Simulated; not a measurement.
# KTaO₃, first-principles data

KTaO$_{3}$:
```
KTaO3
1.0
    4.02438     0.00000     0.00000
    0.00000     4.02438     0.00000
    0.00000     0.00000     4.02438
K O Ta
1 3 1
Direct
  0.50000   0.50000   0.50000
  0.50000   0.00000   0.00000
  0.00000   0.50000   0.00000
  0.00000   0.00000   0.50000
  0.00000   0.00000   0.00000
```

Space group Pm-3m (No. 221), cubic perovskite; conventional cell a = b = c = 4.0244 Å, α = β = γ = 90.00°.

Method: PBE (plane waves, PAW). The cell and atoms are relaxed at this level. Other levels are named where they apply.

**Cell and energy**

```json
{
  "volume_per_atom": "13.04 Å³",
  "density": "6.83 g/cm³",
  "Formation energy from the elements (no fitted shifts)": "-2.64 eV/atom"
}
```

**Electronic structure**

```json
{
 "band_gap": "2.16 eV (indirect)",
 "valence_band_maximum": "at R",
 "conduction_band_minimum": "at Γ",
 "smallest_direct_gap_on_the_standard_path": "2.78 eV",
 "Electron effective mass, band 1 of 3 at the edge": "6.7 along [100], 0.61 along [110], 0.47 along [111] (mₑ)",
 "Electron effective mass, band 2 of 3 at the edge": "0.28 along [100], 0.47 along [110], 0.38 along [111] (mₑ)",
 "Electron effective mass, band 3 of 3 at the edge": "0.28 along [100], 0.28 along [110], 0.38 along [111] (mₑ)",
 "Electron effective mass with spin–orbit coupling, band 1 of 2 at the edge": "0.76 along [100], 0.53 along [110], 0.43 along [111] (mₑ)",
 "Electron effective mass with spin–orbit coupling, band 2 of 2 at the edge": "0.27 along [100], 0.32 along [110], 0.36 along [111] (mₑ)",
 "HSE06 gap on the PBE cell": "3.49 eV",
 "Gap with spin–orbit coupling": "2.02 eV"
}
```

**Mechanics**

```json
{
  "Bulk modulus (Birch–Murnaghan fit)": "188 GPa",
  "Pressure derivative B′": "4.5",
  "Elastic constants (relaxed ions, GPa)": "C11 = 415, C12 = 75.1, C44 = 98.5",
  "mechanical_stability": "stable (all eigenvalues of C positive)",
  "hill_bulk_and_shear_moduli": "188 and 123 GPa",
  "Young's modulus": "302 GPa",
  "Poisson's ratio": "0.23",
  "debye_temperature_from_the_elastic_constants": "594 K"
}
```

**Dielectric response**

```json
{
  "Electronic dielectric constant ε∞ (DFPT)": "5.41",
  "Born charges (a third of the trace)": "K +1.15, O -3.30, Ta +8.74 e"
}
```

**Phonons**

```json
{
 "Highest zone-centre frequency (without LO–TO term)": "503 cm^-1",
 "zone_centre_stability": "unstable, softest mode 83i cm⁻¹",
 "dynamical_stability_on_the_path": "unstable, down to 88i cm⁻¹"
}
```

**Charges**

```json
{
 "bader_charges": "K +0.82, O -1.24, Ta +2.91 e"
}
```

Measured values beside these (the calculation is for a static lattice, so differences also hold thermal and zero-point effects unless the basis says static lattice):

| quantity | measured | PBE | basis and source |
|---|---|---|---|
| gap (eV) | 3.64 | 2.16 (2.02 with spin–orbit coupling); HSE06 3.49 | indirect; temperature not stated; as given in Burak Himmetoglu, Anderson Janotti, Journal of Physics Condensed Matter (2016), arXiv:1601.06205 |
| B₀ (GPa) | 220 | 188 | temperature not stated; as given in S. Tinte, M. G. Stachiotti, C. O. Rodriguez et al., Physical review. B, Condensed matter (1998), arXiv:cond-mat/9809379 |
| ε∞ | 4.59 | 5.41 | room temperature; 300 K; as given in Yoshimasa Fujii, Tunetaro Sakudo, Journal of the Physical Society of Japan (1976), doi:10.1143/jpsj.41.888 |
| C11 (GPa) | 431 | 415 | temperature not stated; as given in arXiv:2111.11352 |
| C12 (GPa) | 103 | 75.1 | temperature not stated; as given in arXiv:2111.11352 |
| C44 (GPa) | 109 | 98.5 | temperature not stated; as given in arXiv:2111.11352 |

The cell was relaxed with PBE under the symmetry of its start. No spin polarisation was allowed. The references are the lowest solids computed at this level, not always the standard phases (solids in place of the gases). Scalar-relativistic: spin–orbit coupling is off unless named, which matters more the heavier the elements.

Potentials: the later of the program's two PAW sets.
